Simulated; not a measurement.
**MgBH (singlet): correlated methods under varied settings at distance B1–H3 = 2.295 Å**

What do other methods and options give for MgBH (singlet) at this geometry, and how long do they take?

Method: the settings change from run to run; program: unnamed code, Gaussian basis.

22 further runs of the same task are left out: 6 for a known fault of the program, 13 that didn't finish, 3 set aside as unsound or not needed. Runs told in other sessions of the task aren't counted.

## 1. What is computed

The geometry derives from a PBE0/def2-TZVP stationary point (not a proven minimum). One bond is set to the value named and the two fragments are kept rigid.

3 atoms, charge 0, spin multiplicity 1.

Atoms are counted from 1 here; the program's logs count them from 0.

Bond lengths: B1–Mg2 2.396 Å.

## 2. CCSD(T) on RHF/6-31G*

Input file in.yaml:

```yaml
crystal:
  periodic: [false, false, false]
  atoms:
    - {symbol: B, position_ang: [0.000000, -0.217258, 1.579449]}
    - {symbol: Mg, position_ang: [0.000000, 0.017778, -0.804614]}
    - {symbol: H, position_ang: [0.000000, 1.901598, 2.461193]}
basis:
  gaussian: {orbitals: "6-31G*"}
magnetization: {spin_polarized: false}
correlation: {method: ccsd_t, electrons: valence}
accuracy: high
output: {forces: true}
```

Started as:

```sh
$ dft run in.yaml --threads 1 --pin off --events-out ev --progress --plain --max-ram 2393MiB
```

Output, cut to the lines that bear on the results:

```text
Functional definition: HF
  name "HF"
  cite "Fock, Z. Phys. 61, 126 (1930) doi:10.1007/BF01340294"
  parent pbe
[...]
646 factors; integrals over basis functions are off by at most 3.6e-9 eV
[...]
mean field -6111.44905647 eV, -224.5916103364 hartree, gradient 1.6e-8 eV, S^2 0.000000; 0 other end points of the search recorded, 0 dependent functions left out; unrestricted orbitals would lower it
[...]
unrestricted determinant -6112.83852073 eV, -224.6426722060 hartree, S^2 1.5010
2 core orbitals not correlated: weight in the atoms' cores, before any rotation towards them, 1.000 or more for the frozen orbitals, at most 0.000 for the correlated occupied ones
reference -6111.44905647 eV, -224.5916103364 hartree; 7, 7 occupied and 27, 27 virtual orbitals, 646 factors
second order -3.11038090 eV of doubles, -0.00000000 eV of singles
cycle   1  -3.68930531 eV  change   -5.8e-1 eV  update   1.4e-1
[...]
cycle  31  -4.36608448 eV  change  -6.7e-11 eV  update   1.3e-9
perturbative correction -0.28418385 eV, -0.0104435638 hartree
[...]
Total energy: -6116.09932481 eV, -224.7625045456 hartree
Atom 0 at     0.000000    -0.217258     1.579449 Å, force    -0.000000     1.298698     0.878418 eV/Å
Atom 1 at     0.000000     0.017778    -0.804614 Å, force     0.000000     0.185783    -0.058068 eV/Å
Atom 2 at     0.000000     1.901598     2.461193 Å, force     0.000000    -1.484481    -0.820350 eV/Å
Dipole moment:    -0.000000    -0.289179    -0.474716 e Å
```

Run time: 3.1 s. Hardware: 1 thread of Intel Xeon at 2.60GHz, shared host.

From the report: correlation -4.6503 eV; T1 0.034; largest double amplitude 0.23.

## 3. HF/def2-TZVP

Changes to in.yaml since step 2:

```diff
@@ -7,6 +7,6 @@
 basis:
-  gaussian: {orbitals: "6-31G*"}
+  gaussian: {orbitals: def2-TZVP}
 magnetization: {spin_polarized: false}
-correlation: {method: ccsd_t, electrons: valence}
-accuracy: high
-output: {forces: true}
+hamiltonian: {xc: hf}
+scf: {lower_state_search: off}
+output: {forces: true, orbitals: {seedname: orbitals}}
```

Launched as before.

Output, cut to the lines that bear on the results:

```text
Functional definition: HF
  name "HF"
  cite "Fock, Z. Phys. 61, 126 (1930) doi:10.1007/BF01340294"
  parent pbe
[...]
613 factors; their error is unknown
[...]
mean field -6112.12278582 eV, -224.6163694333 hartree, gradient 2.0e-6 eV, S^2 0.000000; 0 other end points of the search recorded, 0 dependent functions left out
[...]
reference -6112.12278582 eV, -224.6163694333 hartree; 9, 9 occupied and 60, 60 virtual orbitals, 613 factors
Total energy: -6112.12278582 eV, -224.6163694333 hartree
Atom 0 at     0.000000    -0.217258     1.579449 Å, force    -0.000000     2.089337     2.091917 eV/Å
Atom 1 at     0.000000     0.017778    -0.804614 Å, force     0.000000     0.321787    -0.817124 eV/Å
Atom 2 at     0.000000     1.901598     2.461193 Å, force    -0.000000    -2.411124    -1.274793 eV/Å
Dipole moment:     0.000000    -0.551387    -0.857688 e Å
Checks for a lower state left out: stability, starts, cluster_reference, orbital_swaps, neighbouring_geometries, increment
```

Run time: 0.39 s. Hardware: 1 thread of Intel Xeon at 2.60GHz, shared host.

## 4. BCCD on RHF/def2-SVP

Input file in.yaml:

```yaml
crystal:
  periodic: [false, false, false]
  atoms:
    - {symbol: B, position_ang: [0.000000, -0.217258, 1.579449]}
    - {symbol: Mg, position_ang: [0.000000, 0.017778, -0.804614]}
    - {symbol: H, position_ang: [0.000000, 1.901598, 2.461193]}
basis:
  gaussian: {orbitals: def2-SVP}
magnetization: {spin_polarized: false}
correlation: {method: bccd, electrons: valence}
accuracy: high
output: {forces: true}
```

Launched as before.

Output, cut to the lines that bear on the results:

```text
Functional definition: HF
  name "HF"
  cite "Fock, Z. Phys. 61, 126 (1930) doi:10.1007/BF01340294"
  parent pbe
[...]
716 factors; integrals over basis functions are off by at most 3.4e-9 eV
[...]
mean field -6109.22907395 eV, -224.5100274835 hartree, gradient 2.0e-8 eV, S^2 0.000000; 5 other end points of the search recorded, 0 dependent functions left out; unrestricted orbitals would lower it
[...]
determinant -6109.22907395 eV, -224.5100274835 hartree, with singles and doubles -6113.64644729 eV, -224.6723629597 hartree
determinant -6105.48165185 eV, -224.3723122612 hartree, with singles and doubles -6110.42686471 eV, -224.5540454819 hartree
unrestricted determinant -6110.66605129 eV, -224.5628354268 hartree, S^2 1.5201
2 core orbitals not correlated: weight in the atoms' cores, before any rotation towards them, 1.000 or more for the frozen orbitals, at most 0.000 for the correlated occupied ones
reference -6109.22907395 eV, -224.5100274835 hartree; 7, 7 occupied and 28, 28 virtual orbitals, 716 factors
second order -3.20001027 eV of doubles, -0.00000000 eV of singles
cycle   1  -4.38712335 eV  change    3.0e-2 eV  update   4.1e-2
[...]
cycle  29  -4.37475338 eV  change   1.5e-10 eV  update   1.0e-9
[...]
Total energy: -6113.60382733 eV, -224.6707967049 hartree
Atom 0 at     0.000000    -0.217258     1.579449 Å, force    -0.000000     1.609109     1.145889 eV/Å
Atom 1 at     0.000000     0.017778    -0.804614 Å, force     0.000000     0.208372    -0.174458 eV/Å
Atom 2 at     0.000000     1.901598     2.461193 Å, force     0.000000    -1.817481    -0.971431 eV/Å
Dipole moment:    -0.000000    -0.297355    -0.666042 e Å
```

Wall time 3.4 s (1 thread of Intel Xeon at 2.60GHz, shared host).

From the report: correlation -4.3748 eV; largest double amplitude 0.25.

## 5. CCSDT on UHF/cc-pVDZ

Input file in.yaml:

```yaml
crystal:
  periodic: [false, false, false]
  atoms:
    - {symbol: B, position_ang: [0.000000, -0.217258, 1.579449]}
    - {symbol: Mg, position_ang: [0.000000, 0.017778, -0.804614]}
    - {symbol: H, position_ang: [0.000000, 1.901598, 2.461193]}
basis:
  gaussian: {orbitals: cc-pVDZ}
magnetization: {spin_polarized: true, initial_magnetization: 0}
correlation: {method: ccsdt, electrons: outside_noble_gas}
```

Same command.

Output, cut to the lines that bear on the results:

```text
Functional definition: HF
  name "HF"
  cite "Fock, Z. Phys. 61, 126 (1930) doi:10.1007/BF01340294"
  parent pbe
[...]
672 factors; integrals over basis functions are off by at most 2.3e-7 eV
[...]
mean field -6113.37729823 eV, -224.6624719141 hartree, gradient 3.1e-6 eV, S^2 1.492151; 19 other end points of the search recorded, 0 dependent functions left out
determinant -6113.37729823 eV, -224.6624719141 hartree, with singles and doubles -6116.12609412 eV, -224.7634882997 hartree
determinant -6113.15759020 eV, -224.6543977929 hartree, with singles and doubles -6116.11010983 eV, -224.7629008879 hartree
determinant -6113.03248385 eV, -224.6498002193 hartree, with singles and doubles -6115.41560085 eV, -224.7373781536 hartree
determinant -6113.37729823 eV, -224.6624719141 hartree, with singles and doubles -6116.22356144 eV, -224.7670701577 hartree
[...]
determinant -6112.82101400 eV, -224.6420288458 hartree, with singles and doubles -6116.24590327 eV, -224.7678912049 hartree
determinant -6112.66845269 eV, -224.6364223208 hartree, with singles and doubles -6116.15888397 eV, -224.7646933044 hartree
determinant -6112.66845269 eV, -224.6364223208 hartree, with singles and doubles -6116.28353345 eV, -224.7692740884 hartree
determinant -6112.04560470 eV, -224.6135330796 hartree, with singles and doubles -6116.33154304 eV, -224.7710384083 hartree
6 core orbitals not correlated: weight in the atoms' cores, before any rotation towards them, 1.000 or more for the frozen orbitals, at most 0.000 for the correlated occupied ones
reference -6113.37729823 eV, -224.6624719141 hartree; 3, 3 occupied and 28, 28 virtual orbitals, 672 factors
second order -1.64185944 eV of doubles, -0.00000000 eV of singles
cycle   1  -2.08090844 eV  change   -4.4e-1 eV  update   8.7e-2
[...]
cycle  40  -3.23282372 eV  change   -8.2e-8 eV  update   7.6e-8
Total energy: -6116.61012195 eV, -224.7812759945 hartree
```

It took 12 s on 1 thread of Intel Xeon at 2.60GHz, shared host.

From the report: ⟨S²⟩ of the determinant 1.492 (pure singlet: 0.00); correlation -3.2328 eV; T1 0.184; largest double amplitude 0.30. The determinant of CCSDT (⟨S²⟩ 1.49) is far from a pure spin state, so its energy mixes those of several spin states; high orders of coupled cluster remove much of that, low ones don't.

## 6. CCSDT(Q) on RHF/6-31G

Input file in.yaml:

```yaml
crystal:
  periodic: [false, false, false]
  atoms:
    - {symbol: B, position_ang: [0.000000, -0.217258, 1.579449]}
    - {symbol: Mg, position_ang: [0.000000, 0.017778, -0.804614]}
    - {symbol: H, position_ang: [0.000000, 1.901598, 2.461193]}
basis:
  gaussian: {orbitals: 6-31G}
magnetization: {spin_polarized: false}
correlation: {method: ccsdt_q, electrons: all}
scf: {lower_state_search: off}
output: {forces: true}
```

The command is unchanged.

Output, cut to the lines that bear on the results:

```text
Functional definition: HF
  name "HF"
  cite "Fock, Z. Phys. 61, 126 (1930) doi:10.1007/BF01340294"
  parent pbe
[...]
511 factors; integrals over basis functions are off by at most 7.5e-8 eV
[...]
mean field -6111.32315952 eV, -224.5869837088 hartree, gradient 1.9e-6 eV, S^2 0.000000; 0 other end points of the search recorded, 0 dependent functions left out; unrestricted orbitals would lower it
reference -6111.32315952 eV, -224.5869837088 hartree; 9, 9 occupied and 15, 15 virtual orbitals, 511 factors
second order -2.46650904 eV of doubles, -0.00000000 eV of singles
cycle   1  -3.08908877 eV  change   -6.2e-1 eV  update   1.4e-1
[...]
cycle  20  -3.98171748 eV  change    6.0e-7 eV  update   1.4e-6
perturbative correction -0.00768984 eV, -0.0002825965 hartree
[...]
Total energy: -6115.31256685 eV, -224.7335917239 hartree
Atom 0 at     0.000000    -0.217258     1.579449 Å, force    -0.000000     1.269516     1.275552 eV/Å
Atom 1 at     0.000000     0.017778    -0.804614 Å, force     0.000000     0.215064    -0.467648 eV/Å
Atom 2 at     0.000000     1.901598     2.461193 Å, force     0.000000    -1.484580    -0.807904 eV/Å
Dipole moment:    -0.000000    -0.317603    -0.410149 e Å
Checks for a lower state left out: starts, cluster_reference, orbital_swaps, neighbouring_geometries, increment
```

Wall time 25 s (1 thread of Intel Xeon at 2.60GHz, shared host); peak memory 0.26 GiB.

From the report: correlation -3.9894 eV; T1 0.026; largest double amplitude 0.26.

## 7. All runs side by side

Where basis and cores are those of an earlier FCI/cc-pVDZ run (-6116.6654 eV), and the records show the same count of frozen orbitals and kind of state, the miss against it is given; a blank cell means that this couldn't be shown.

```tsv
level	correlated	functions	energy (eV)	from FCI (meV)	time
CCSD(T) on RHF/6-31G*	valence	36	-6116.0993		3.1 s
HF/def2-TZVP		69	-6112.1228		0.39 s
BCCD on RHF/def2-SVP	valence	37	-6113.6038		3.4 s
CCSDT on UHF/cc-pVDZ	outside noble gas	37	-6116.6101	55.2	12 s
CCSDT(Q) on RHF/6-31G	all	24	-6115.3126		25 s
```

## 8. What came out

```
quantity                        value
    runs                            5
quickest         HF/def2-TZVP, 0.39 s
 slowest  CCSDT(Q) on RHF/6-31G, 25 s
```

What this shows: Total energies in different bases, with other cores or another treatment of relativity can't be set against each other. CCSDT(Q) on RHF/6-31G took 64 times as long as HF/def2-TZVP; the jobs differ in more than the method.
